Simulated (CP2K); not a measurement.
# HF/3-21G run of C4H6 (Bicyclo[1.1.0]butane)

Aim: the vertical ionisation energy of C4H6 (Bicyclo[1.1.0]butane) at HF/3-21G, from 2 runs. 

The results are computed with CP2K 2026.2.

3 further runs of the same task are left out: 3 that didn't finish.

**Experimental background.**

From NIST CCCBDB, for the gas: dipole moment 0.68 D.

The runs below are set against these values where they give the same quantity.

**1. The system as given**

C4H6 has 10 atoms, charge 0, and is taken as a singlet. As SMILES, `C1C2CC12`. Geometry: relaxed at PBE0-D4/def2-TZVP.

Bond lengths: C1–C2 1.489 Å, C2–C3 1.489 Å, C1–C4 1.489 Å, C2–C4 1.478 Å, C3–C4 1.489 Å, C1–H5 1.086 Å, C1–H6 1.091 Å, C2–H7 1.078 Å, C3–H8 1.091 Å, C3–H9 1.086 Å, C4–H10 1.078 Å. Some angles: C1–C2–C3 98.3°, C1–C2–C4 60.3°, C3–C2–C4 60.3°, C2–C1–C4 59.5°, C2–C3–C4 59.5°, C1–C4–C2 60.3°, C1–C4–C3 98.3°, C2–C4–C3 60.3°, C1–C2–H7 130.1°, C3–C2–H7 130.1°.

**2. A single-point energy at HF/3-21G**

The input, calc.inp:

```
&GLOBAL
  PROJECT calc
  RUN_TYPE ENERGY
  PRINT_LEVEL MEDIUM
&END GLOBAL
&FORCE_EVAL
  METHOD QS
  &DFT
    BASIS_SET_FILE_NAME ./3_21g.basis
    POTENTIAL_FILE_NAME POTENTIAL
    CHARGE 0
    MULTIPLICITY 1
    &QS
      METHOD GAPW
      EPS_DEFAULT 1.0E-10
    &END QS
    &MGRID
      CUTOFF 280
      REL_CUTOFF 50
      NGRIDS 4
    &END MGRID
    ! cluster boundary conditions
    &POISSON
      PERIODIC NONE
      POISSON_SOLVER MULTIPOLE
    &END POISSON
    &SCF
      SCF_GUESS ATOMIC
      EPS_SCF 1.0E-07
      MAX_SCF 150
      ADDED_MOS 3
      &DIAGONALIZATION
        ALGORITHM STANDARD
      &END DIAGONALIZATION
      &MIXING
        METHOD DIRECT_P_MIXING
        ALPHA 0.4
      &END MIXING
    &END SCF
    ! functional
    &XC
      &XC_FUNCTIONAL NONE
      &END XC_FUNCTIONAL
      ! exact exchange
      &HF
        FRACTION 1
        &SCREENING
          EPS_SCHWARZ 1.0E-10
          SCREEN_ON_INITIAL_P F
        &END SCREENING
        &INTERACTION_POTENTIAL
          POTENTIAL_TYPE COULOMB
        &END INTERACTION_POTENTIAL
        &MEMORY
          MAX_MEMORY 1050
        &END MEMORY
      &END HF
    &END XC
    ! extra output
    &PRINT
      &MOMENTS
        PERIODIC F
        REFERENCE COM
        MAX_MOMENT 1
      &END MOMENTS
      &MO ON
        ENERGIES T
        OCCUPATION_NUMBERS T
        NDIGITS 6
        &EACH
          QS_SCF 0
        &END EACH
        ADD_LAST NUMERIC
      &END MO
      &LOWDIN ON
      &END LOWDIN
      &HIRSHFELD OFF
      &END HIRSHFELD
      &MO_MOLDEN ON
        NDIGITS 8
      &END MO_MOLDEN
    &END PRINT
  &END DFT
  &SUBSYS
    ! vacuum box
    &CELL
      ABC [angstrom] 9.7 10.1 10.4
      PERIODIC NONE
    &END CELL
    &COORD
      UNIT bohr
      C     -0.9455434     1.7503399    -0.9566927
      C     -0.9072197    -1.0460957    -0.6421100
      C      0.4428006    -1.1609155     1.8246062
      C      1.4405193     0.4209365    -0.2784511
      H     -1.0981954     2.4692106    -2.8729506
      H     -1.8879498     2.9055673     0.4670080
      H     -1.3243012    -2.5233891    -1.9802440
      H     -0.3906253    -0.2341749     3.4666081
      H      1.4588119    -2.8927361     2.2496245
      H      3.2117029     0.3112379    -1.2773982
    &END COORD
    &TOPOLOGY
      &CENTER_COORDINATES
      &END CENTER_COORDINATES
    &END TOPOLOGY
    &KIND C
      BASIS_SET 3-21G
      POTENTIAL ALL
      LEBEDEV_GRID 194
      RADIAL_GRID 100
    &END KIND
    &KIND H
      BASIS_SET 3-21G
      POTENTIAL ALL
      LEBEDEV_GRID 194
      RADIAL_GRID 100
    &END KIND
  &END SUBSYS
&END FORCE_EVAL
```

The run is started by

```console
$ OMP_NUM_THREADS=1 cp2k.psmp -i calc.inp -o calc.out
```

Log:

```text
CP2K| version string:                                       CP2K version 2026.2
[...]
 GLOBAL| Method name                                                        CP2K
[...]
 GLOBAL| Run type                                                         ENERGY
[...]
 DFT| Spin restricted Kohn-Sham (RKS) calculation                            RKS
 DFT| Multiplicity                                                             1
[...]
 DFT| Charge                                                                   0
[...]
 QS| Method:                                                                GAPW
[...]
 QS| Density cutoff [a.u.]:                                                140.0
[...]
 QS| Relative density cutoff [a.u.]:                                        25.0
[...]
                             - Atoms:                                         10
[...]
                             - Spherical basis functions:                     48
[...]
 Number of electrons:                                                         30
[...]
     1 P_Mix/Diag. 0.40E+00    0.5     0.47647854      -156.2505951543 -1.56E+02
[...]
    15 DIIS/Diag.  0.32E-07    0.3     0.00000004      -153.9856721180 -5.68E-14
  *** SCF run converged in    15 steps ***
[...]
  Overlap energy of the core charge distribution:               0.00000686338722
  Self energy of the core charge distribution:               -124.91383022942121
  Core Hamiltonian energy:                                    -25.56977672556586
  Hartree energy:                                              51.78756099831143
  Exchange-correlation energy:                                  0.00000000000000
  Hartree-Fock Exchange energy:                               -22.78441726446378
[...]
                     Mulliken Population Analysis
 #  Atom  Element  Kind  Atomic population                           Net charge
       1     C        1          6.337063                             -0.337063
       2     C        1          6.328771                             -0.328771
       3     C        1          6.336900                             -0.336900
       4     C        1          6.328705                             -0.328705
       5     H        2          0.776309                              0.223691
       6     H        2          0.787464                              0.212536
       7     H        2          0.770854                              0.229146
       8     H        2          0.787782                              0.212218
       9     H        2          0.775817                              0.224183
      10     H        2          0.770336                              0.229664
 # Total charge                             30.000000                  0.000000
[...]
  Dipole moment [Debye]
    X=  0.3917482E+00 Y= -0.4551509E+00 Z= -0.6670577E+00  Total=      0.8975494
 ENERGY| Total FORCE_EVAL ( QS ) energy [hartree]           -153.985672117996160
[...]
```

Wall time 5.1 s (1 thread of Arm Neoverse V1, shared host); peak memory 0.53 GiB.

**3. The doublet cation, same level**

The input, molecule.xyz:

```xyz
10

C     -0.500360     0.926240    -0.506260
C     -0.480080    -0.553570    -0.339790
C      0.234320    -0.614330     0.965540
C      0.762290     0.222750    -0.147350
H     -0.581140     1.306650    -1.520300
H     -0.999060     1.537560     0.247130
H     -0.700790    -1.335320    -1.047900
H     -0.206710    -0.123920     1.834450
H      0.771970    -1.530770     1.190450
H      1.699560     0.164700    -0.675970
```

The input, job.inp:

```
&GLOBAL
  PROJECT_NAME job
  RUN_TYPE ENERGY
  PRINT_LEVEL MEDIUM
&END

&FORCE_EVAL
  METHOD QS
  &DFT
    BASIS_SET_FILE_NAME ./3_21g.basis
    POTENTIAL_FILE_NAME POTENTIAL
    CHARGE 1
    MULTIPLICITY 2
    UNRESTRICTED_KOHN_SHAM T
    &QS
      METHOD GAPW
      EPS_DEFAULT 1.0E-10
    &END
    &MGRID
      CUTOFF 280
      REL_CUTOFF 50
      NGRIDS 4
    &END
    &POISSON
      PERIODIC NONE
      POISSON_SOLVER MULTIPOLE
    &END
    &SCF
      SCF_GUESS ATOMIC
      EPS_SCF 1.0E-06
      MAX_SCF 50
      &OT ON
        MINIMIZER DIIS
        PRECONDITIONER FULL_SINGLE_INVERSE
      &END
      &OUTER_SCF
        EPS_SCF 1.0E-06
        MAX_SCF 5
      &END
    &END
    &XC
      &XC_FUNCTIONAL NONE
      &END
      &HF
        FRACTION 1
        &SCREENING
          EPS_SCHWARZ 1.0E-10
          SCREEN_ON_INITIAL_P F
        &END
        &INTERACTION_POTENTIAL
          POTENTIAL_TYPE COULOMB
        &END
        &MEMORY
          MAX_MEMORY 1050
        &END
      &END
    &END
    &PRINT
      &MOMENTS
        PERIODIC F
        REFERENCE COM
        MAX_MOMENT 1
      &END
      &MO_CUBES
        NLUMO 5
        NHOMO -1
        WRITE_CUBE F
      &END
      &LOWDIN ON
      &END
      &HIRSHFELD OFF
      &END
      &MO_MOLDEN ON
        NDIGITS 8
        NLUMO 5
      &END
    &END
  &END
  &SUBSYS
    &CELL
      ABC [angstrom] 9.7 10.1 10.4
      PERIODIC NONE
    &END
    &TOPOLOGY
      COORD_FILE_NAME molecule.xyz
      COORD_FILE_FORMAT XYZ
      &CENTER_COORDINATES
      &END
    &END
    &KIND C
      BASIS_SET 3-21G
      POTENTIAL ALL
      LEBEDEV_GRID 194
      RADIAL_GRID 100
    &END
    &KIND H
      BASIS_SET 3-21G
      POTENTIAL ALL
      LEBEDEV_GRID 194
      RADIAL_GRID 100
    &END
  &END
&END
```

The run is started by

```console
$ OMP_NUM_THREADS=1 cp2k.psmp job.inp > job.out
```

Log:

```text
CP2K| version string:                                       CP2K version 2026.2
[...]
 GLOBAL| Method name                                                        CP2K
[...]
 GLOBAL| Run type                                                         ENERGY
[...]
 DFT| Spin unrestricted (spin-polarized) Kohn-Sham calculation               UKS
 DFT| Multiplicity                                                             2
[...]
 DFT| Charge                                                                   1
[...]
 QS| Method:                                                                GAPW
[...]
 QS| Density cutoff [a.u.]:                                                140.0
[...]
 QS| Relative density cutoff [a.u.]:                                        25.0
[...]
                             - Atoms:                                         10
[...]
                             - Spherical basis functions:                     48
[...]
 Number of electrons:                                                         15
[...]
     1 OT DIIS     0.80E-01    0.6     0.31919739      -144.3100252006 -1.44E+02
[...]
     8 OT DIIS     0.80E-01    0.4     0.00000092      -153.6785263008 -3.37E-10
  *** SCF run converged in     8 steps ***
[...]
  Overlap energy of the core charge distribution:               0.00000686338695
  Self energy of the core charge distribution:               -124.91383022942121
  Core Hamiltonian energy:                                    -25.87693813145324
  Hartree energy:                                              52.12477391368972
  Exchange-correlation energy:                                  0.00000000000000
  Hartree-Fock Exchange energy:                               -22.50508569526260
[...]
                     Mulliken Population Analysis
 #  Atom  Element  Kind  Atomic population (alpha,beta) Net charge  Spin moment
       1     C        1         3.063410     3.294974    -0.358384    -0.231564
       2     C        1         3.437831     2.777373    -0.215204     0.660457
       3     C        1         3.063140     3.294731    -0.357871    -0.231592
       4     C        1         3.437556     2.777228    -0.214783     0.660328
       5     H        2         0.337430     0.321715     0.340855     0.015715
       6     H        2         0.369965     0.262499     0.367536     0.107466
       7     H        2         0.291606     0.343629     0.364765    -0.052024
       8     H        2         0.370185     0.262658     0.367157     0.107526
       9     H        2         0.337307     0.321598     0.341095     0.015708
      10     H        2         0.291573     0.343594     0.364833    -0.052022
 # Total charge and spin       15.000000    14.000000     1.000000     1.000000
[...]
  Dipole moment [Debye]
    X=  0.3332355E+00 Y= -0.3891868E+00 Z= -0.5719876E+00  Total=      0.7679075
[...]
 HOMO - LUMO gap [eV] :   12.409200
 ENERGY| Total FORCE_EVAL ( QS ) energy [hartree]           -153.678526300808301
[...]
```

Wall time 49 s (1 thread of Arm Neoverse V1, shared host); peak memory 0.56 GiB.

**4. What came out**

Level: HF/3-21G.

| quantity | value |
| --- | --- |
| singlet C4H6: total energy | -153.98567 Eh |
| singlet C4H6: dipole moment | 0.90 D |
| singlet C4H6: HOMO energy | -9.68 eV |
| singlet C4H6: LUMO energy | 7.38 eV |
| singlet C4H6: HOMO–LUMO gap | 17.05 eV |
| doublet cation: total energy | -153.67853 Eh |
| doublet cation: HOMO energy (highest over α and β) | -18.56 eV |
| doublet cation: LUMO energy (lowest over α and β) | -7.07 eV |
| doublet cation: ⟨S²⟩ | 0.790 |
| vertical ionisation energy (to the doublet cation) | 8.358 eV |

The vertical ionisation energy comes to 8.36 eV (193 kcal/mol). The negative HOMO energy of the first species, 9.68 eV, lies 1.32 eV above that difference. At HF/3-21G: The measured dipole moment is 0.68 D (NIST CCCBDB); the computed value is 0.22 D (32 %) too high.
